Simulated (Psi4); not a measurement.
**F2 (fluorine): a chain of runs**

Aim: a geometry optimisation (singlet F2, r2SCAN-3c/def2-mTZVPP), then a single-point energy (doublet [F2]+, U-r2SCAN-3c/def2-mTZVPP), then a structure relaxation (doublet [F2]+, U-r2SCAN-3c/def2-mTZVPP), then the energy (singlet F2, r2SCAN-3c/def2-mTZVPP) of F2. 

The calculation is run with Psi4 1.11.

**Experimental background.**

From NIST CCCBDB, for the gas: adiabatic ionisation energy 15.7 eV.

How close the calculation comes is told below.

### 1 Starting point

F2 has 2 atoms, charge 0, and is taken as a singlet. As SMILES, `FF`. All atoms were displaced at random from a relaxed shape. The run starts from this shape.

Bond lengths: F1–F2 1.365 Å.

### 2 A structure relaxation at r2SCAN-3c/def2-mTZVPP (density fitting) (run 1)

calc.in

```
memory 1.6 GB

molecule m {
  0 1
  F
  F 1 R2

  R2 = 1.365358
}


optimize('r2scan-3c')
```

Command:

```bash
$ psi4 calc.in calc.out -n 1
```

calc.out:

```text
[...]
  Running in d2h symmetry.
[...]
  Nuclear repulsion =   31.393490984979763
[...]
  Multiplicity = 1
[...]
  Nalpha       = 9
  Nbeta        = 9
[...]
    Number of basis functions: 48
[...]
   @DF-RKS iter   1:  -199.50287682118730   -1.98376e-01   9.65654e-03 ADIIS/DIIS
[...]
   @DF-RKS iter   5:  -199.51293143923081   -1.27898e-12   9.93201e-10 DIIS
[...]
    Orbital Energies [Eh]
    ---------------------
    Doubly Occupied:
       1B1u  -24.594024     1Ag   -24.593991     2Ag    -1.310925
       2B1u   -1.066576     3Ag    -0.579468     1B2u   -0.493931
       1B3u   -0.493931     1B3g   -0.362827     1B2g   -0.362827
[...]
  @DF-RKS Final Energy:  -199.51293143923081
   => Energetics <=
    Nuclear Repulsion Energy =             30.5959840550688753
    One-Electron Energy =                -339.1494458724926062
    Two-Electron Energy =                 129.7372815999573845
    DFT Exchange-Correlation Energy =     -20.6990194315967280
    Empirical Dispersion Energy =           0.0022682098322671
    VV10 Nonlocal Energy =                  0.0000000000000000
    Total Energy =                       -199.5129314392308117
[...]
 Multipole Moments:
 ------------------------------------------------------------------------------------
     Multipole            Electronic (a.u.)      Nuclear  (a.u.)        Total (a.u.)
 ------------------------------------------------------------------------------------
 L = 1.  Multiply by 2.5417464519 to convert [e a0] to [Debye]
 Dipole X            :          0.0000000            0.0000000            0.0000000
 Dipole Y            :          0.0000000            0.0000000            0.0000000
 Dipole Z            :          0.0000000            0.0000000            0.0000000
 Magnitude           :                                                    0.0000000
[...]
  -Total Gradient:
     Atom            X                  Y                   Z
    ------   -----------------  -----------------  -----------------
       1        0.000000000000     0.000000000000     0.000044048249
       2        0.000000000000     0.000000000000    -0.000044048249
[...]
    Final optimized geometry and variables:
    Molecular point group: d2h
    Full point group: D_inf_h
    Geometry (in Angstrom), charge = 0, multiplicity = 1:
    F
    F             1          R2
    R2        =    1.4009470651
    Psi4 run time: 0:00:07.53
[...]
```

The script printed:

```text
Optimizer: Optimization complete!
```

Run time: 8.7 s. Hardware: 1 thread of Intel Xeon 6975P-C (Granite Rapids), shared host; peak memory 0.36 GiB.

Step by step:

```
step  energy from the first frame kept (eV)  largest force (eV/Å)
   0                                 0.0000                1.5213
   1                                -0.0258                0.2167
   2                                -0.0264                0.0219
   3                                -0.0264                0.0023
```

After the run. Bond lengths: F1–F2 1.401 Å.

### 3 The doublet cation: the energy at U-r2SCAN-3c/def2-mTZVPP (density fitting) (run 2)

job.in

```
memory 1600 MB

molecule {
  1 2
  F     -0.533229     0.212169    -0.442444
  F      0.599363    -0.257614     0.235193
  units angstrom
  symmetry c1
}

set {
  reference uks
}

energy('r2scan-3c')
```

Command:

```bash
$ psi4 -i job.in -o job.out -n 1
```

job.out:

```text
[...]
  Running in c1 symmetry.
[...]
  Nuclear repulsion =   30.595984598743616
[...]
  Multiplicity = 2
[...]
  Nalpha       = 9
  Nbeta        = 8
[...]
    Number of basis functions: 48
[...]
   @DF-UKS iter   1:  -198.88317000823972    3.81053e-01   8.23925e-03 ADIIS/DIIS
[...]
   @DF-UKS iter   7:  -198.94069240162611   -6.51698e-09   1.18505e-07 DIIS
[...]
   @S^2 Observed:                7.527597161E-01
[...]
    Orbital Energies [Eh]
    ---------------------
    Alpha Occupied:
       1A    -25.145634     2A    -25.145596     3A     -1.811043
       4A     -1.567242     5A     -1.057926     6A     -1.014634
       7A     -0.962335     8A     -0.897060     9A     -0.840272
    Alpha Virtual:
      10A     -0.682953    11A      0.074263    12A      0.076359
      13A      0.151717    14A      0.169390    15A      0.262515
      16A      0.307299    17A      0.320609    18A      0.323837
      19A      0.324249    20A      0.440404    21A      0.454235
      22A      0.551364    23A      0.605097    24A      0.606009
      25A      0.976497    26A      0.986847    27A      0.987330
[...]
  @DF-UKS Final Energy:  -198.94069240162611
   => Energetics <=
    Nuclear Repulsion Energy =             30.5959845987436161
    One-Electron Energy =                -330.3413975997852958
    Two-Electron Energy =                 120.9862101342938132
    DFT Exchange-Correlation Energy =     -20.1837643934436848
    Empirical Dispersion Energy =           0.0022748585654734
    VV10 Nonlocal Energy =                  0.0000000000000000
    Total Energy =                       -198.9406924016261087
[...]
 Multipole Moments:
 ------------------------------------------------------------------------------------
     Multipole            Electronic (a.u.)      Nuclear  (a.u.)        Total (a.u.)
 ------------------------------------------------------------------------------------
 L = 1.  Multiply by 2.5417464519 to convert [e a0] to [Debye]
 Dipole X            :         -0.0000038            0.0000000           -0.0000038
 Dipole Y            :          0.0000000            0.0000000            0.0000000
 Dipole Z            :         -0.0000000            0.0000000           -0.0000000
 Magnitude           :                                                    0.0000038
[...]
```

It took 4.5 s on 1 thread of Intel Xeon 6975P-C (Granite Rapids), shared host; peak memory 0.34 GiB.

### 4 The doublet cation: a structure relaxation at U-r2SCAN-3c/def2-mTZVPP (density fitting) (run 3)

f2.xyz

```xyz
2
F2
F     -0.533229     0.212169    -0.442444
F      0.599363    -0.257614     0.235193
```

run.py

```python
import psi4

psi4.set_memory('1600 MB')
psi4.set_num_threads(1)
psi4.set_output_file('f2.out', False)

with open('f2.xyz') as f:
    atoms = ''.join(f.readlines()[2:])
molecule = psi4.geometry('1 2\n' + atoms + 'symmetry c1')

psi4.set_options({
    'reference': 'uks',
})

E, wfn = psi4.optimize('r2scan-3c', return_wfn=True)
print('E =', round(E, 9))
print(molecule.to_string(dtype='xyz', units='Angstrom'))
```

Command:

```bash
$ python run.py
```

f2.out:

```text
[...]
  Running in c1 symmetry.
[...]
  Nuclear repulsion =   30.595984598743616
[...]
  Multiplicity = 2
[...]
  Nalpha       = 9
  Nbeta        = 8
[...]
    Number of basis functions: 48
[...]
   @DF-UKS iter   1:  -198.88317000823972    3.81053e-01   8.23925e-03 DIIS/ADIIS
[...]
   @DF-UKS iter   5:  -198.94809083540318   -3.12639e-13   6.17304e-09 DIIS
[...]
   @S^2 Observed:                7.527306232E-01
[...]
  @DF-UKS Final Energy:  -198.94809083540318
   => Energetics <=
    Nuclear Repulsion Energy =             32.9049138623530197
    One-Electron Energy =                -334.6898330433318733
    Two-Electron Energy =                 123.0782826663294713
    DFT Exchange-Correlation Energy =     -20.2433787416688560
    Empirical Dispersion Energy =           0.0019244209150944
    VV10 Nonlocal Energy =                  0.0000000000000000
    Total Energy =                       -198.9480908354031783
[...]
 Multipole Moments:
 ------------------------------------------------------------------------------------
     Multipole            Electronic (a.u.)      Nuclear  (a.u.)        Total (a.u.)
 ------------------------------------------------------------------------------------
 L = 1.  Multiply by 2.5417464519 to convert [e a0] to [Debye]
 Dipole X            :          0.0000005            0.0000000            0.0000005
 Dipole Y            :         -0.0000000            0.0000000           -0.0000000
 Dipole Z            :         -0.0000000            0.0000000           -0.0000000
 Magnitude           :                                                    0.0000005
[...]
  -Total Gradient:
     Atom            X                  Y                   Z
    ------   -----------------  -----------------  -----------------
       1        0.000016641393    -0.000000000000     0.000000000000
       2       -0.000016641756    -0.000000000000     0.000000000000
[...]
    Final optimized geometry and variables:
    Molecular point group: c1
    Full point group: D_inf_h
    Geometry (in Angstrom), charge = 1, multiplicity = 2:
    F           -0.651321475017    -0.000000000000    -0.000000000000
    F            0.651321475017     0.000000000000     0.000000000000
[...]
```

Standard output:

```text
Optimizer: Optimization complete!
E = -198.948090835
2
1 2 F2
F                    -0.651321475017     0.000000000000     0.000000000000
F                     0.651321475017     0.000000000000     0.000000000000
```

Wall time 20 s (1 thread of Intel Xeon 6975P-C (Granite Rapids), shared host); peak memory 0.37 GiB.

Steps, from the record of the run:

```
step  energy from the first frame kept (eV)  largest force (eV/Å)
   0                                 0.0000                3.7043
   1                                -0.1948                0.8039
   2                                -0.2003                0.3258
   3                                -0.2012                0.1151
   4                                -0.2013                0.0429
   5                                -0.2013                0.0157
   6                                -0.2013                0.0009
```

After the run. Bond lengths: F1–F2 1.303 Å.

### 5 A single-point energy at r2SCAN-3c/def2-mTZVPP (density fitting) (run 4)

job.dat

```
memory 1600 mb

molecule {
  0 1
  F     -0.493492     0.195687    -0.418669
  F      0.559626    -0.241132     0.211418
}


E, wfn = energy('r2scan-3c', return_wfn=True)
```

Command:

```bash
$ psi4 -i job.dat -o job.out -n 1
```

job.out:

```text
[...]
  Running in d2h symmetry.
[...]
  Nuclear repulsion =   32.904920329585650
[...]
  Multiplicity = 1
[...]
  Nalpha       = 9
  Nbeta        = 9
[...]
    Number of basis functions: 48
[...]
   @DF-RKS iter   1:  -199.49375027514634   -1.04432e-01   1.06157e-02 DIIS/ADIIS
[...]
   @DF-RKS iter   6:  -199.50456092620726   -1.66136e-09   8.97940e-08 DIIS
[...]
    Orbital Energies [Eh]
    ---------------------
    Doubly Occupied:
       1B3u  -24.587276     1Ag   -24.587254     2Ag    -1.367764
       2B3u   -1.038590     3Ag    -0.595950     1B2u   -0.516273
       1B1u   -0.516273     1B1g   -0.343819     1B2g   -0.343819
[...]
  @DF-RKS Final Energy:  -199.50456092620726
   => Energetics <=
    Nuclear Repulsion Energy =             32.9049203295856501
    One-Electron Energy =                -343.6369571968974697
    Two-Electron Energy =                 131.9863295343256198
    DFT Exchange-Correlation Energy =     -20.7607713606052613
    Empirical Dispersion Energy =           0.0019177673842123
    VV10 Nonlocal Energy =                  0.0000000000000000
    Total Energy =                       -199.5045609262072617
[...]
 Multipole Moments:
 ------------------------------------------------------------------------------------
     Multipole            Electronic (a.u.)      Nuclear  (a.u.)        Total (a.u.)
 ------------------------------------------------------------------------------------
 L = 1.  Multiply by 2.5417464519 to convert [e a0] to [Debye]
 Dipole X            :          0.0000000            0.0000000            0.0000000
 Dipole Y            :          0.0000000            0.0000000            0.0000000
 Dipole Z            :          0.0000000            0.0000000            0.0000000
 Magnitude           :                                                    0.0000000
[...]
```

Run time: 3.9 s. Hardware: 1 thread of Intel Xeon 6975P-C (Granite Rapids), shared host; peak memory 0.35 GiB.

### 6 Results

```
                                                               quantity          value
                  run 1, r2SCAN-3c/def2-mTZVPP: total energy at the end  -199.51293 Eh
                            run 1, r2SCAN-3c/def2-mTZVPP: dipole moment         0.00 D
                              run 1, r2SCAN-3c/def2-mTZVPP: HOMO energy       -9.87 eV
                              run 1, r2SCAN-3c/def2-mTZVPP: LUMO energy       -5.23 eV
                            run 1, r2SCAN-3c/def2-mTZVPP: HOMO–LUMO gap        4.64 eV
                              run 1, r2SCAN-3c/def2-mTZVPP: bond length        1.401 Å
                                    doublet cation, run 2: total energy  -198.94069 Eh
              doublet cation, run 2: HOMO energy (highest over α and β)      -22.29 eV
               doublet cation, run 2: LUMO energy (lowest over α and β)      -21.27 eV
                                            doublet cation, run 2: ⟨S²⟩          0.753
                         doublet cation, run 3: total energy at the end  -198.94809 Eh
              doublet cation, run 3: HOMO energy (highest over α and β)      -21.99 eV
               doublet cation, run 3: LUMO energy (lowest over α and β)      -20.93 eV
                                     doublet cation, run 3: bond length        1.303 Å
                                            doublet cation, run 3: ⟨S²⟩          0.753
                             run 4, r2SCAN-3c/def2-mTZVPP: total energy  -199.50456 Eh
                              run 4, r2SCAN-3c/def2-mTZVPP: HOMO energy       -9.36 eV
                              run 4, r2SCAN-3c/def2-mTZVPP: LUMO energy       -3.12 eV
                            run 4, r2SCAN-3c/def2-mTZVPP: HOMO–LUMO gap        6.24 eV
adiabatic ionisation energy (to the doublet cation, no zero-point term)      15.370 eV
```

**Reading.** The adiabatic ionisation energy (to the doublet cation, no zero-point term) is 15.37 eV (1483 kJ/mol). The measured adiabatic value is 15.70 eV (NIST CCCBDB), which includes the change in zero-point energy. The optimisation (run 1, r2SCAN-3c/def2-mTZVPP) took 4 steps and changed the energy by -0.026 eV. The optimisation (doublet cation, run 3) took 7 steps and changed the energy by -0.201 eV.
